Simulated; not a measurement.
CaCl2 (Pnnm, No. 58) was calculated with HSE06 (plane waves, PAW).

Numerical settings: plane-wave cutoff 460 eV, 6×4×4 k mesh (along the axes of the cell as run), Fermi–Dirac smearing 0.01 eV, scalar-relativistic PAW data made under PBE.

Cell (measured lattice):

```
CELL_PARAMETERS angstrom
      4.20000     0.00000     0.00000
      0.00000     6.24000     0.00000
      0.00000     0.00000     6.43000
ATOMIC_POSITIONS crystal
  Ca 0.00000 0.00000 0.00000
  Ca 0.50000 0.50000 0.50000
  Cl 0.00000 0.27500 0.32500
  Cl 0.50000 0.77500 0.17500
  Cl 0.50000 0.22500 0.82500
  Cl 0.00000 0.72500 0.67500
```

Question: Predict the band gap.

Answer: 
- band gap: 6.97 eV (on the SCF k mesh) (direct)

Measured, for comparison: band gap 6.9 eV (temperature not stated, not corrected to a static lattice; as tabulated in Aguado et al. (1999), arXiv:cond-mat/9901145).

Note: cell and atoms aren't relaxed at this level (largest force component 0.13 eV/Å, pressure 0.5 GPa).

It cost around 8 core-minutes (rough) of CPU time.
